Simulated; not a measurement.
Ni3S4 in space group Fd-3m (No. 227; Ni on 16c, Ni on 8b, S on 32e), DFT-r²SCAN with PAW potentials, all energies at zero smearing, with the estimated change up to a 700 eV cutoff added, with one set of potentials and settings (totals compare only within such a set). Cell of 14 atoms (6 Ni, 8 S): -42324.986 eV.

```
element                             reference phase  E (eV/atom)
-------  ------------------------------------------  -----------
Ni       Fm-3m, 1 atoms in the cell, spin-polarised   -5845.2921
S                        P2/c, 32 atoms in the cell    -905.8150
```

Formation energy per atom, worked out: (-42324.986 − 6×(-5845.2921) − 8×(-905.8150))/14 = -0.480 eV/atom (-46 kJ per mol of atoms), at 0 K, without zero-point energy or fitted corrections.

Measured, for comparison: ΔH_f (eV/atom) -0.45 [room temperature; 298 K; as given in Amanda Wang, Ryan Kingsbury, Matthew McDermott et al., Scientific Reports (2021), doi:10.1038/s41598-021-94550-5] against -0.48. The calculation is for a static lattice.

The workflow started from a Materials Project entry (that database holds measured and hypothetical structures alike); the Crystallography Open Database files this formula in space group No. 227, but the cells were not matched. Its standing as an ambient phase is unchecked. The r²SCAN relaxation kept the symmetry of its start; its stability against distortions is not shown here. The run is not spin-polarised. The references are the lowest solids computed at this level, not always the standard phases.

Potentials: the earlier of the program's two PAW sets. The files were generated under PBE; for other functionals the program regenerates the frozen cores, and for LDA and PBEsol the local potential too.
